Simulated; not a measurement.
**Al₂H₂ (singlet): the correlation ladder at distance Al1–Al2 = 2.635 Å, cc-pVDZ**

How much of the correlation energy of Al₂H₂ (singlet) does each wave-function method recover here?

Computed with an electronic-structure code, Gaussian basis. Level: cc-pVDZ, core rule «outside noble gas», up to 10 orbitals frozen.

Plan: UHF; CCSD(T) on RHF; CCSD(T) on UHF; BCCD(T) on RHF; CISD; CCSDT(Q) on RHF; CCSDT(Q) on UHF; CCSDTQ on RHF; CASSCF and MRCISD+Q, 2 electrons in 2 orbitals; CASSCF and NEVPT2, 2 electrons in 2 orbitals; CASSCF and MRCISD+Q, 8 electrons in 10 orbitals; CASSCF and NEVPT2, 8 electrons in 10 orbitals.

2 further runs of the same task are left out: 2 for a known fault of the program. Runs told in other sessions of the task aren't counted.

### 1 What is computed

The geometry derives from a PBE0/def2-TZVP stationary point (not a proven minimum). One bond is set to the value named and the two fragments are kept rigid.

4 atoms, charge 0, spin multiplicity 1.

Atoms are counted from 1 here; the program's logs count them from 0.

Bond lengths: Al1–Al2 2.635 Å, Al1–H3 1.622 Å, Al2–H4 1.622 Å. Angles: Al2–Al1–H3 120.2°, Al1–Al2–H4 120.2°.

In the tables R marks a restricted determinant and U an unrestricted one; 'valence' is the active space of 8 electrons in 10 orbitals; 'pair' is the active space of 2 electrons in 2 orbitals; energies count from the table's Hartree-Fock row.

### 2 UHF

File in.yaml:

```yaml
crystal:
  periodic: [false, false, false]
  atoms:
    - {symbol: Al, position_ang: [0.000000, -0.153504, 1.308389]}
    - {symbol: Al, position_ang: [0.000000, 0.153504, -1.308389]}
    - {symbol: H, position_ang: [0.000000, 1.143898, 2.282516]}
    - {symbol: H, position_ang: [0.000000, -1.143898, -2.282516]}
basis:
  gaussian: {orbitals: cc-pVDZ}
magnetization: {spin_polarized: true, initial_magnetization: 0}
hamiltonian: {xc: hf}
output: {orbitals: {seedname: orbitals}}
```

Command:

```
dft run in.yaml --threads 1 --pin off --events-out ev --progress --plain --max-ram 2816MiB --backend cpu
```

Standard output:

```text
Functional definition: HF
  name "HF"
  cite "Fock, Z. Phys. 61, 126 (1930) doi:10.1007/BF01340294"
  parent pbe
  exchange = exact_x
  correlation = 0
448 factors; integrals over basis functions are off by at most 1.1e-3 eV
mean field evaluation 1: about -13194.6469 eV, gradient 6.0e0 eV
mean field evaluation 2: about -13194.6484 eV, gradient 6.0e0 eV
mean field evaluation 4: about -13195.2271 eV, gradient 4.5e-1 eV
mean field evaluation 8: about -13195.2329 eV, gradient 6.0e-4 eV
mean field evaluation 16: about -13195.6095 eV, gradient 7.1e-2 eV
mean field evaluation 32: about -13195.4837 eV, gradient 8.4e-1 eV
mean field evaluation 64: about -13195.3251 eV, gradient 6.7e-1 eV
mean field evaluation 96: about -13194.6467 eV, gradient 6.0e0 eV
mean field -13195.60973580 eV, -484.9297134851 hartree, gradient 9.7e-6 eV, S^2 0.726394; 5 other end points of the search recorded, 0 dependent functions left out
reference -13195.60973580 eV, -484.9297134851 hartree; 14, 14 occupied and 32, 32 virtual orbitals, 448 factors
Total energy: -13195.60973580 eV, -484.9297134851 hartree
```

Wall time 2.5 s (1 thread of AMD EPYC 7R13, shared host).

From the report: ⟨S²⟩ of the determinant 0.726 (pure singlet: 0.00). The determinant of HF (⟨S²⟩ 0.73) is far from a pure spin state, so its energy mixes those of several spin states; that is harmless only where they are near-degenerate.

The unrestricted solution breaks the spin symmetry, so the restricted determinant is unstable here.

### 3 CCSD(T) on RHF

Edit in.yaml of step 2 so:

```diff
@@ -9,4 +9,3 @@
   gaussian: {orbitals: cc-pVDZ}
-magnetization: {spin_polarized: true, initial_magnetization: 0}
-hamiltonian: {xc: hf}
-output: {orbitals: {seedname: orbitals}}
+magnetization: {spin_polarized: false}
+correlation: {method: ccsd_t, electrons: outside_noble_gas}
```

The command is unchanged.

Standard output, cut to the lines that bear on the results:

```text
Functional definition: HF
  name "HF"
  cite "Fock, Z. Phys. 61, 126 (1930) doi:10.1007/BF01340294"
  parent pbe
[...]
448 factors; integrals over basis functions are off by at most 1.1e-3 eV
[...]
mean field -13195.23288684 eV, -484.9158645413 hartree, gradient 2.9e-6 eV, S^2 0.000000; 1 other end points of the search recorded, 0 dependent functions left out; unrestricted orbitals would lower it
determinant -13195.23288684 eV, -484.9158645413 hartree, with singles and doubles -13199.47657866 eV, -485.0718173392 hartree
determinant -13192.04873185 eV, -484.7988490036 hartree, with singles and doubles -13196.52320193 eV, -484.9632827464 hartree
10 core orbitals not correlated: weight in the atoms' cores, before any rotation towards them, 1.000 or more for the frozen orbitals, at most 0.000 for the correlated occupied ones
reference -13195.23288684 eV, -484.9158645413 hartree; 4, 4 occupied and 32, 32 virtual orbitals, 448 factors
second order -3.17582029 eV of doubles, -0.00000000 eV of singles
cycle   1  -4.24327680 eV  change    4.2e-4 eV  update   1.1e-3
[...]
cycle   7  -4.24300649 eV  change   -6.4e-6 eV  update   3.3e-6
perturbative correction -0.14942327 eV, -0.0054912039 hartree
Total energy: -13199.62531660 eV, -485.0772833576 hartree
```

Wall time 0.58 s (1 thread of AMD EPYC 7R13, shared host).

From the report: correlation -4.3924 eV; T1 0.024; largest double amplitude 0.21.

### 4 CCSD(T) on UHF

Edit in.yaml of step 3 so:

```diff
@@ -9,3 +9,3 @@
   gaussian: {orbitals: cc-pVDZ}
-magnetization: {spin_polarized: false}
+magnetization: {spin_polarized: true, initial_magnetization: 0}
 correlation: {method: ccsd_t, electrons: outside_noble_gas}
```

Launched as before.

Standard output, cut to the lines that bear on the results:

```text
Functional definition: HF
  name "HF"
  cite "Fock, Z. Phys. 61, 126 (1930) doi:10.1007/BF01340294"
  parent pbe
[...]
448 factors; integrals over basis functions are off by at most 1.1e-3 eV
[...]
mean field -13195.60973580 eV, -484.9297134851 hartree, gradient 4.8e-6 eV, S^2 0.726394; 17 other end points of the search recorded, 0 dependent functions left out
determinant -13195.60973580 eV, -484.9297134851 hartree, with singles and doubles -13199.38328686 eV, -485.0683889288 hartree
determinant -13195.35602121 eV, -484.9203896459 hartree, with singles and doubles -13199.40464323 eV, -485.0691737609 hartree
determinant -13194.75591992 eV, -484.8983363302 hartree, with singles and doubles -13198.46873778 eV, -485.0347798700 hartree
determinant -13193.15194422 eV, -484.8393913104 hartree, with singles and doubles -13197.89357826 eV, -485.0136431475 hartree
[...]
determinant -13192.18934057 eV, -484.8040162788 hartree, with singles and doubles -13196.51888263 eV, -484.9631240149 hartree
determinant -13195.60973580 eV, -484.9297134851 hartree, with singles and doubles -13199.41564502 eV, -485.0695780693 hartree
determinant -13195.35602121 eV, -484.9203896459 hartree, with singles and doubles -13199.46008636 eV, -485.0712112584 hartree
determinant -13195.23288684 eV, -484.9158645413 hartree, with singles and doubles -13199.47661464 eV, -485.0718186615 hartree
10 core orbitals not correlated: weight in the atoms' cores, before any rotation towards them, 1.000 or more for the frozen orbitals, at most 0.000 for the correlated occupied ones
reference -13195.60973580 eV, -484.9297134851 hartree; 4, 4 occupied and 32, 32 virtual orbitals, 448 factors
second order -2.61640091 eV of doubles, -0.00000000 eV of singles
cycle   1  -3.80590744 eV  change    1.8e-6 eV  update   1.8e-6
perturbative correction -0.15904249 eV, -0.0058447036 hartree
Total energy: -13199.57468573 eV, -485.0754227075 hartree
```

Run time: 3.9 s. Hardware: 1 thread of AMD EPYC 7R13, shared host.

From the report: ⟨S²⟩ of the determinant 0.726 (pure singlet: 0.00); correlation -3.9649 eV; T1 0.097; largest double amplitude 0.23. The determinant of CCSD(T) (⟨S²⟩ 0.73) is far from a pure spin state, so its energy mixes those of several spin states; high orders of coupled cluster remove much of that, low ones don't.

### 5 BCCD(T) on RHF

Edit in.yaml of step 4 so:

```diff
@@ -9,3 +9,3 @@
   gaussian: {orbitals: cc-pVDZ}
-magnetization: {spin_polarized: true, initial_magnetization: 0}
-correlation: {method: ccsd_t, electrons: outside_noble_gas}
+magnetization: {spin_polarized: false}
+correlation: {method: bccd_t, electrons: outside_noble_gas}
```

The command is unchanged.

Standard output, cut to the lines that bear on the results:

```text
Functional definition: HF
  name "HF"
  cite "Fock, Z. Phys. 61, 126 (1930) doi:10.1007/BF01340294"
  parent pbe
[...]
448 factors; integrals over basis functions are off by at most 1.1e-3 eV
[...]
mean field -13195.23288684 eV, -484.9158645413 hartree, gradient 2.9e-6 eV, S^2 0.000000; 1 other end points of the search recorded, 0 dependent functions left out; unrestricted orbitals would lower it
determinant -13195.23288684 eV, -484.9158645413 hartree, with singles and doubles -13199.47657866 eV, -485.0718173392 hartree
determinant -13192.04873185 eV, -484.7988490036 hartree, with singles and doubles -13196.52320193 eV, -484.9632827464 hartree
10 core orbitals not correlated: weight in the atoms' cores, before any rotation towards them, 1.000 or more for the frozen orbitals, at most 0.000 for the correlated occupied ones
reference -13195.23288684 eV, -484.9158645413 hartree; 4, 4 occupied and 32, 32 virtual orbitals, 448 factors
second order -3.17582029 eV of doubles, -0.00000000 eV of singles
cycle   1  -4.23625746 eV  change    7.4e-3 eV  update   6.2e-3
[...]
cycle   9  -4.23197801 eV  change    4.2e-7 eV  update   4.2e-6
perturbative correction -0.16038465 eV, -0.0058940272 hartree
Total energy: -13199.62524950 eV, -485.0772808917 hartree
```

It took 0.64 s on 1 thread of AMD EPYC 7R13, shared host.

From the report: correlation -4.3924 eV; largest double amplitude 0.21.

### 6 CISD

Edit in.yaml of step 5 so:

```diff
@@ -9,3 +9,2 @@
   gaussian: {orbitals: cc-pVDZ}
-magnetization: {spin_polarized: false}
-correlation: {method: bccd_t, electrons: outside_noble_gas}
+correlation: {active_space: {ras: {orbitals: [4, 0, 32], electrons: 8, max_holes: 2, max_particles: 2}, fixed_orbitals: true}}
```

Same command.

Standard output:

```text
Functional definition: HF
  name "HF"
  cite "Fock, Z. Phys. 61, 126 (1930) doi:10.1007/BF01340294"
  parent pbe
  exchange = exact_x
  correlation = 0
448 factors; integrals over basis functions are off by at most 1.1e-3 eV
mean field evaluation 1: about -13194.6469 eV, gradient 8.5e0 eV
mean field evaluation 2: about -13194.6484 eV, gradient 8.5e0 eV
mean field evaluation 4: about -13195.2270 eV, gradient 6.3e-1 eV
mean field evaluation 8: about -13195.2329 eV, gradient 7.8e-4 eV
mean field -13195.23288684 eV, -484.9158645413 hartree, gradient 2.9e-6 eV, S^2 0.000000; 0 other end points of the search recorded, 0 dependent functions left out
reference -13195.23288684 eV, -484.9158645413 hartree; 14, 14 occupied and 32, 32 virtual orbitals, 448 factors
state -13199.10584487 eV, -485.0581931236 hartree
Total energy: -13199.10584487 eV, -485.0581931236 hartree
```

It took 0.64 s on 1 thread of AMD EPYC 7R13, shared host.

From the report: 6,449 determinants.

### 7 CCSDT(Q) on RHF

Edit in.yaml of step 6 so:

```diff
@@ -9,2 +9,3 @@
   gaussian: {orbitals: cc-pVDZ}
-correlation: {active_space: {ras: {orbitals: [4, 0, 32], electrons: 8, max_holes: 2, max_particles: 2}, fixed_orbitals: true}}
+magnetization: {spin_polarized: false}
+correlation: {method: ccsdt_q, electrons: outside_noble_gas}
```

The command is unchanged.

Standard output, cut to the lines that bear on the results:

```text
Functional definition: HF
  name "HF"
  cite "Fock, Z. Phys. 61, 126 (1930) doi:10.1007/BF01340294"
  parent pbe
[...]
863 factors; integrals over basis functions are off by at most 1.4e-7 eV
[...]
mean field -13195.23291455 eV, -484.9158655597 hartree, gradient 2.9e-6 eV, S^2 0.000000; 1 other end points of the search recorded, 0 dependent functions left out; unrestricted orbitals would lower it
determinant -13195.23291455 eV, -484.9158655597 hartree, with singles and doubles -13199.47662123 eV, -485.0718189036 hartree
determinant -13192.04876111 eV, -484.7988500791 hartree, with singles and doubles -13196.52323827 eV, -484.9632840816 hartree
10 core orbitals not correlated: weight in the atoms' cores, before any rotation towards them, 1.000 or more for the frozen orbitals, at most 0.000 for the correlated occupied ones
reference -13195.23291455 eV, -484.9158655597 hartree; 4, 4 occupied and 32, 32 virtual orbitals, 863 factors
second order -3.17588316 eV of doubles, -0.00000000 eV of singles
cycle   1  -3.87183477 eV  change   -7.0e-1 eV  update   1.0e-1
[...]
cycle  20  -4.43232259 eV  change   -3.2e-7 eV  update   1.6e-7
perturbative correction -0.01062912 eV, -0.0003906130 hartree
Total energy: -13199.67586626 eV, -485.0791410234 hartree
```

Wall time 2.5 s (1 thread of AMD EPYC 7R13, shared host).

From the report: correlation -4.4430 eV; T1 0.026; largest double amplitude 0.25.

### 8 CCSDT(Q) on UHF

Edit in.yaml of step 7 so:

```diff
@@ -9,3 +9,3 @@
   gaussian: {orbitals: cc-pVDZ}
-magnetization: {spin_polarized: false}
+magnetization: {spin_polarized: true, initial_magnetization: 0}
 correlation: {method: ccsdt_q, electrons: outside_noble_gas}
```

The command is unchanged.

Standard output, cut to the lines that bear on the results:

```text
Functional definition: HF
  name "HF"
  cite "Fock, Z. Phys. 61, 126 (1930) doi:10.1007/BF01340294"
  parent pbe
[...]
863 factors; integrals over basis functions are off by at most 1.4e-7 eV
[...]
mean field -13195.60976864 eV, -484.9297146920 hartree, gradient 5.0e-6 eV, S^2 0.726396; 16 other end points of the search recorded, 0 dependent functions left out
determinant -13195.60976864 eV, -484.9297146920 hartree, with singles and doubles -13199.38332153 eV, -485.0683902029 hartree
determinant -13194.75595775 eV, -484.8983377204 hartree, with singles and doubles -13198.46877323 eV, -485.0347811727 hartree
determinant -13193.15197454 eV, -484.8393924246 hartree, with singles and doubles -13197.89360675 eV, -485.0136441945 hartree
determinant -13192.39230983 eV, -484.8114752616 hartree, with singles and doubles -13196.13765347 eV, -484.9491141018 hartree
determinant -13192.18936686 eV, -484.8040172451 hartree, with singles and doubles -13196.51891132 eV, -484.9631250691 hartree
determinant -13195.23291455 eV, -484.9158655597 hartree, with singles and doubles -13199.47665709 eV, -485.0718202213 hartree
10 core orbitals not correlated: weight in the atoms' cores, before any rotation towards them, 1.000 or more for the frozen orbitals, at most 0.000 for the correlated occupied ones
reference -13195.60976864 eV, -484.9297146920 hartree; 4, 4 occupied and 32, 32 virtual orbitals, 863 factors
second order -2.61644721 eV of doubles, -0.00000000 eV of singles
cycle   1  -3.24588271 eV  change   -6.3e-1 eV  update   9.1e-2
[...]
cycle  24  -4.04961564 eV  change   -2.4e-7 eV  update   1.9e-7
perturbative correction -0.01646478 eV, -0.0006050693 hartree
Total energy: -13199.67584905 eV, -485.0791403910 hartree
```

Wall time 12 s (1 thread of AMD EPYC 7R13, shared host); peak memory 0.25 GiB.

From the report: ⟨S²⟩ of the determinant 0.726 (pure singlet: 0.00); correlation -4.0661 eV; T1 0.127; largest double amplitude 0.33. The determinant of CCSDT(Q) (⟨S²⟩ 0.73) is far from a pure spin state, so its energy mixes those of several spin states; high orders of coupled cluster remove much of that, low ones don't.

### 9 CCSDTQ on RHF

Edit in.yaml of step 8 so:

```diff
@@ -9,3 +9,3 @@
   gaussian: {orbitals: cc-pVDZ}
-magnetization: {spin_polarized: true, initial_magnetization: 0}
-correlation: {method: ccsdt_q, electrons: outside_noble_gas}
+magnetization: {spin_polarized: false}
+correlation: {method: ccsdtq, electrons: outside_noble_gas}
```

Command:

```
dft run in.yaml --threads 2 --pin off --events-out ev --progress --plain --max-ram 16896MiB --backend cuda --devices 0, --max-vram 18GiB
```

Standard output, cut to the lines that bear on the results:

```text
Functional definition: HF
  name "HF"
  cite "Fock, Z. Phys. 61, 126 (1930) doi:10.1007/BF01340294"
  parent pbe
[...]
863 factors; integrals over basis functions are off by at most 1.4e-7 eV
[...]
mean field -13195.23291455 eV, -484.9158655597 hartree, gradient 2.9e-6 eV, S^2 0.000000; 1 other end points of the search recorded, 0 dependent functions left out; unrestricted orbitals would lower it
determinant -13195.23291455 eV, -484.9158655597 hartree, with singles and doubles -13199.47662103 eV, -485.0718188961 hartree
determinant -13192.04876111 eV, -484.7988500791 hartree, with singles and doubles -13196.52323382 eV, -484.9632839182 hartree
10 core orbitals not correlated: weight in the atoms' cores, before any rotation towards them, 1.000 or more for the frozen orbitals, at most 0.000 for the correlated occupied ones
reference -13195.23291455 eV, -484.9158655597 hartree; 4, 4 occupied and 32, 32 virtual orbitals, 863 factors
second order -3.17588316 eV of doubles, -0.00000000 eV of singles
cycle   1  -3.87183703 eV  change   -7.0e-1 eV  update   1.0e-1
[...]
cycle  21  -4.44451699 eV  change   -3.0e-7 eV  update   2.9e-7
Total energy: -13199.67743154 eV, -485.0791985464 hartree
```

It took 3.7 s on 1 × H100 (card shared with other runs) with 2 threads of AMD EPYC 7R13, shared host; peak host memory 0.85 GiB.

From the report: correlation -4.4445 eV; T1 0.026; largest double amplitude 0.25.

### 10 CASSCF and MRCISD+Q, 2 electrons in 2 orbitals

Edit in.yaml of step 9 so:

```diff
@@ -9,3 +9,2 @@
   gaussian: {orbitals: cc-pVDZ}
-magnetization: {spin_polarized: false}
-correlation: {method: ccsdtq, electrons: outside_noble_gas}
+correlation: {method: fic_mrcisd_q, electrons: outside_noble_gas, active_space: {window: {electrons: 2, orbitals: 2}}}
```

Command:

```
dft run in.yaml --threads 1 --pin off --events-out ev --progress --plain --max-ram 2816MiB --backend cpu
```

Standard output, cut to the lines that bear on the results:

```text
Functional definition: HF
  name "HF"
  cite "Fock, Z. Phys. 61, 126 (1930) doi:10.1007/BF01340294"
  parent pbe
[...]
448 factors; integrals over basis functions are off by at most 1.1e-3 eV
[...]
mean field -13195.23288684 eV, -484.9158645413 hartree, gradient 2.9e-6 eV, S^2 0.000000; 0 other end points of the search recorded, 0 dependent functions left out; unrestricted orbitals would lower it
reference -13195.23288684 eV, -484.9158645413 hartree; 14, 14 occupied and 32, 32 virtual orbitals, 448 factors
state -13195.94393562 eV, -484.9419951020 hartree
contracted CI cycle   1: correlation 0.00000000 eV, 0.0000000000 hartree, residual 1.19e1 eV
contracted CI cycle   2: correlation -3.23577581 eV, -0.1189125678 hartree, residual 1.89e0 eV
contracted CI cycle   3: correlation -3.34287887 eV, -0.1228485326 hartree, residual 5.85e-1 eV
contracted CI cycle   4: correlation -3.35430632 eV, -0.1232684836 hartree, residual 2.17e-1 eV
contracted CI cycle   5: correlation -3.35578412 eV, -0.1233227917 hartree, residual 7.84e-2 eV
contracted CI cycle   6: correlation -3.35600403 eV, -0.1233308733 hartree, residual 3.66e-2 eV
contracted CI cycle   7: correlation -3.35606241 eV, -0.1233330188 hartree, residual 1.92e-2 eV
contracted CI cycle   8: correlation -3.35607585 eV, -0.1233335127 hartree, residual 8.84e-3 eV
contracted CI cycle   9: correlation -3.35607826 eV, -0.1233336011 hartree, residual 3.38e-3 eV
contracted CI cycle  10: correlation -3.35607864 eV, -0.1233336152 hartree, residual 1.28e-3 eV
state -13195.94393562 eV, -484.9419951020 hartree; corrected -13199.66150513 eV, -485.0786132615 hartree
Total energy: -13199.66150513 eV, -485.0786132615 hartree
```

Run time: 0.82 s. Hardware: 1 thread of AMD EPYC 7R13, shared host.

From the report: 2 determinants; active occupations 1.78, 0.22.

### 11 CASSCF and NEVPT2, 2 electrons in 2 orbitals

Edit in.yaml of step 10 so:

```diff
@@ -9,2 +9,2 @@
   gaussian: {orbitals: cc-pVDZ}
-correlation: {method: fic_mrcisd_q, electrons: outside_noble_gas, active_space: {window: {electrons: 2, orbitals: 2}}}
+correlation: {method: sc_nevpt2, electrons: outside_noble_gas, active_space: {window: {electrons: 2, orbitals: 2}}}
```

Same command.

Standard output:

```text
Functional definition: HF
  name "HF"
  cite "Fock, Z. Phys. 61, 126 (1930) doi:10.1007/BF01340294"
  parent pbe
  exchange = exact_x
  correlation = 0
448 factors; integrals over basis functions are off by at most 1.1e-3 eV
mean field evaluation 1: about -13194.6469 eV, gradient 8.5e0 eV
mean field evaluation 2: about -13194.6484 eV, gradient 8.5e0 eV
mean field evaluation 4: about -13195.2270 eV, gradient 6.3e-1 eV
mean field evaluation 8: about -13195.2329 eV, gradient 7.8e-4 eV
mean field -13195.23288684 eV, -484.9158645413 hartree, gradient 2.9e-6 eV, S^2 0.000000; 0 other end points of the search recorded, 0 dependent functions left out; unrestricted orbitals would lower it
reference -13195.23288684 eV, -484.9158645413 hartree; 14, 14 occupied and 32, 32 virtual orbitals, 448 factors
state -13195.94393562 eV, -484.9419951020 hartree
state -13195.94393562 eV, -484.9419951020 hartree; corrected -13198.63086903 eV, -485.0407380836 hartree
Total energy: -13198.63086903 eV, -485.0407380836 hartree
```

It took 0.67 s on 1 thread of AMD EPYC 7R13, shared host.

From the report: 2 determinants; active occupations 1.78, 0.22.

(Part 1 of 2 ends here.)
